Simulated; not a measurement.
# SnS, first-principles data

SnS:
```xyz
8
Lattice="10.9875 0.0000 0.0000 0.0000 3.9537 0.0000 0.0000 0.0000 4.1864" Properties=species:S:1:pos:R:3 pbc="T T T"
S      9.3822     0.9884     1.9832
S      1.6053     2.9652     2.2033
S      7.0991     2.9652     4.0764
S      3.8884     0.9884     0.1100
Sn     1.2960     0.9884     0.4591
Sn     9.6916     2.9652     3.7273
Sn     4.1978     2.9652     2.5524
Sn     6.7897     0.9884     1.6341
```

Space group Pnma (No. 62); conventional cell a = 10.988 Å, b = 3.954 Å, c = 4.186 Å, α = 90.00°, β = 90.00°, γ = 90.00°.

Method: the unnamed program at the LDA level (PAW). Structure relaxed to zero pressure with the same functional. Other levels are named where they apply.

### Cell and energy

| Quantity | Result |
|---|---|
| Volume per atom | 22.73 Å³ |
| Density | 5.51 g/cm³ |
| Formation energy from the elements (no fitted shifts) | -0.50 eV/atom |

### Electronic structure

| Quantity | Value |
|---|---|
| Band gap | 0.51 eV (indirect) |
| Valence-band maximum | on the Γ–Z line, 86 % of the way from Γ (k = 0.000, 0.000, 0.432 in fractions of the reciprocal vectors) |
| Conduction-band minimum | off the standard path, at k = (-0.026, 0.312, 0.000) in fractions of the reciprocal vectors |
| Smallest direct gap on the standard path | 0.62 eV |
| Electron effective mass | 0.072, 0.17, 3.2 mₑ (principal values) |
| Hole effective mass | 0.13, 0.13, 1.6 mₑ (principal values) |

### Mechanics

| Item | Value |
|---|---|
| Bulk modulus (Birch–Murnaghan fit) | 42.5 GPa |
| Pressure derivative B′ | 6.8 |
| Elastic constants (relaxed ions, GPa) | C11 = 79.6, C22 = 97.5, C33 = 52.2, C12 = 23.5, C13 = 28.1, C23 = 42.4, C44 = 49.6, C55 = 26.8, C66 = 27.5 |
| Mechanical stability | stable (all eigenvalues of C positive) |
| Hill bulk and shear moduli | 44.9 and 26.9 GPa |
| Young's modulus | 67.2 GPa |
| Poisson's ratio | 0.25 |
| Debye temperature from the elastic constants | 258 K |

### Phonons

| Item | Result |
|---|---|
| Highest zone-centre frequency (without LO–TO term) | 34.3 meV |
| Zone-centre stability | no imaginary mode at Γ |

Measured values beside these (the calculation is for a static lattice, so differences also hold thermal and zero-point effects unless the basis says static lattice):

| quantity | measured | LDA | basis and source |
|---|---|---|---|
| gap (eV) | 1.08 | 0.51 (no spin–orbit coupling) | compiled measured gap; kind and temperature not stated; temperature not stated; as given in Manish Kothakonda, Aaron D. Kaplan, Eric B. Isaacs et al., ACS Materials Au (2022), arXiv:2208.02841 |

The LDA relaxation kept the symmetry of its start. A crystal of weakly bound layers computed without a dispersion correction: the cell and the soft elastic constants depend strongly on that. The references are the lowest solids computed at this level, not always the standard phases. Spin–orbit coupling is left out wherever it is not named.

Potentials: the later of the program's two PAW sets.
